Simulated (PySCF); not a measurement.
**Li2 (lithium dimer) at SVWN5/aug-cc-pVTZ**

What is the vertical ionisation energy of Li2 (lithium dimer) at SVWN5/aug-cc-pVTZ? 

The calculation is run with PySCF 2.14.0.

3 further runs of the same task are left out: 3 set aside as unsound or not needed.

### Step 1. The system as given

The species is Li2 (2 atoms), meant as a singlet with charge 0. As SMILES, `[Li][Li]`. The bond length is the measured one.

Bond lengths: Li1–Li2 2.673 Å.

### Step 2. The energy at SVWN5/aug-cc-pVTZ

Input file input.xyz:

```xyz
2

Li     0.000000     0.000000     0.000000
Li     0.000000     0.000000     2.672900
```

Input file run.py:

```python
from pyscf import gto, dft

mol = gto.M(
    atom='input.xyz',
    verbose=4,
    basis='aug-cc-pvtz',
    max_memory=1860,
)

calc0 = dft.RKS(mol, xc='svwn')
calc0.conv_tol = 1e-10
calc0.grids.level = 5
calc0.kernel()
if not calc0.converged:
    calc0 = calc0.newton().run(calc0.mo_coeff, calc0.mo_occ)

e_tot = calc0.e_tot
print(f'total energy: {e_tot:.8f} hartree')
```

Started as:

```console
$ OMP_NUM_THREADS=1 python run.py
```

The program printed:

```text
PySCF version 2.14.0

[INPUT] num. atoms = 2
[INPUT] num. electrons = 6
[INPUT] charge = 0
[INPUT] spin (= nelec alpha-beta = 2S) = 0
[INPUT] symmetry False subgroup None
[INPUT] Mole.unit = angstrom
[INPUT] Symbol           X                Y                Z      unit          X                Y                Z       unit  Magmom
[INPUT]  1 Li     0.000000000000   0.000000000000   0.000000000000 AA    0.000000000000   0.000000000000   0.000000000000 Bohr   0.0
[INPUT]  2 Li     0.000000000000   0.000000000000   2.672900000000 AA    0.000000000000   0.000000000000   5.051048958350 Bohr   0.0

nuclear repulsion = 1.78180811039695
number of shells = 26
number of NR pGTOs = 118
number of NR cGTOs = 92
basis = aug-cc-pvtz
ecp = {}

******** <class 'pyscf.dft.rks.RKS'> ********
method = RKS
initial guess = minao
damping factor = 0
level_shift factor = 0
DIIS = <class 'pyscf.scf.diis.CDIIS'>
diis_start_cycle = 1
diis_space = 8
diis_damp = 0
SCF conv_tol = 1e-10
SCF conv_tol_grad = None
SCF max_cycles = 50
direct_scf = True
direct_scf_tol = 1e-13
XC library pyscf.dft.libxc version 7.0.0
    S. Lehtola, C. Steigemann, M. J.T. Oliveira, and M. A.L. Marques.,  SoftwareX 7, 1–5 (2018)
XC functionals = svwn
    P. A. M. Dirac.,  Math. Proc. Cambridge Philos. Soc. 26, 376 (1930)
    F. Bloch.,  Z. Phys. 57, 545 (1929)
    S. H. Vosko, L. Wilk, and M. Nusair.,  Can. J. Phys. 58, 1200 (1980)
radial grids:
    Treutler-Ahlrichs [JCP 102, 346 (1995); DOI:10.1063/1.469408] (M4) radial grids

becke partition: Becke, JCP 88, 2547 (1988); DOI:10.1063/1.454033
pruning grids: <function nwchem_prune>
grids dens level: 5
symmetrized grids: False
atomic radii adjust function: <function treutler_atomic_radii_adjust>
small_rho_cutoff = 0
Set gradient conv threshold to 1e-05
Initial guess from minao.
tot grids = 83152
init E= -14.7002576598607
  HOMO = -0.152250376787372  LUMO = -0.080278738308718  gap/eV = 1.95845
cycle= 1 E= -14.715123922177  delta_E= -0.0149  |g|= 0.0896  |ddm|= 1.52
  HOMO = -0.0917758248357434  LUMO = -0.0511379487760379  gap/eV = 1.10581
cycle= 2 E= -14.7173759157327  delta_E= -0.00225  |g|= 0.0658  |ddm|= 0.517
  HOMO = -0.121537780391793  LUMO = -0.0675819129006516  gap/eV = 1.46821
cycle= 3 E= -14.7242346536246  delta_E= -0.00686  |g|= 0.00808  |ddm|= 0.275
  HOMO = -0.118946176279211  LUMO = -0.0664979716419838  gap/eV = 1.42719
cycle= 4 E= -14.7242928959109  delta_E= -5.82e-05  |g|= 0.000501  |ddm|= 0.0287
  HOMO = -0.11886069135168  LUMO = -0.0665893653922023  gap/eV = 1.42238
cycle= 5 E= -14.724293265085  delta_E= -3.69e-07  |g|= 0.000155  |ddm|= 0.00252
  HOMO = -0.118914253665412  LUMO = -0.0666598366585842  gap/eV = 1.42192
cycle= 6 E= -14.7242932912564  delta_E= -2.62e-08  |g|= 5.85e-06  |ddm|= 0.000505
  HOMO = -0.118917084727005  LUMO = -0.0666626627755318  gap/eV = 1.42192
cycle= 7 E= -14.7242932913041  delta_E= -4.77e-11  |g|= 2.04e-07  |ddm|= 2.18e-05
  HOMO = -0.118916928110871  LUMO = -0.066662583428267  gap/eV = 1.42191
Extra cycle  E= -14.7242932913042  delta_E= -9.59e-14  |g|= 1.23e-07  |ddm|= 1.56e-06
converged SCF energy = -14.7242932913042
total energy: -14.72429329 hartree
```

It took 3.3 s on 1 thread of Arm Neoverse V1, shared host; peak memory 0.28 GiB.

### Step 3. The doublet cation at the same level

Input file job.py:

```python
from pyscf import gto, dft

mol = gto.M(
    atom='Li 0.000000 0.000000 0.000000; Li 0.000000 0.000000 2.672900',
    max_memory=1860,
    verbose=3,
    basis='aug-cc-pvtz',
    spin=1,
    charge=1,
)

mf = dft.UKS(mol)
mf.xc = 'svwn'
mf.conv_tol = 1e-10
mf.grids.level = 5
mf.kernel()
if not mf.converged:
    mf = mf.newton().run(mf.mo_coeff, mf.mo_occ)

e_final = mf.e_tot
print('E = %.10f Eh' % e_final)
```

Started as:

```console
$ OMP_NUM_THREADS=1 python job.py
```

The program printed:

```text
converged SCF energy = -14.5289966140894  <S^2> = 0.75001161  2S+1 = 2.0000116
E = -14.5289966141 Eh
```

Run time: 5.1 s. Hardware: 1 thread of Arm Neoverse V1, shared host; peak memory 0.29 GiB.

### Step 4. Summary of results

At SVWN5/aug-cc-pVTZ:

```
                                          quantity         value
                         singlet Li2: total energy  -14.72429 Eh
                        singlet Li2: dipole moment        0.00 D
                          singlet Li2: HOMO energy      -3.24 eV
                          singlet Li2: LUMO energy      -1.81 eV
                        singlet Li2: HOMO–LUMO gap       1.42 eV
                      doublet cation: total energy  -14.52900 Eh
doublet cation: HOMO energy (highest over α and β)      -8.83 eV
 doublet cation: LUMO energy (lowest over α and β)      -7.25 eV
                              doublet cation: ⟨S²⟩         0.750
vertical ionisation energy (to the doublet cation)      5.314 eV
```

What this shows: Removing an electron at fixed nuclei costs 5.31 eV (123 kcal/mol). The negative HOMO energy of the first species, 3.24 eV, lies 2.08 eV below that difference.
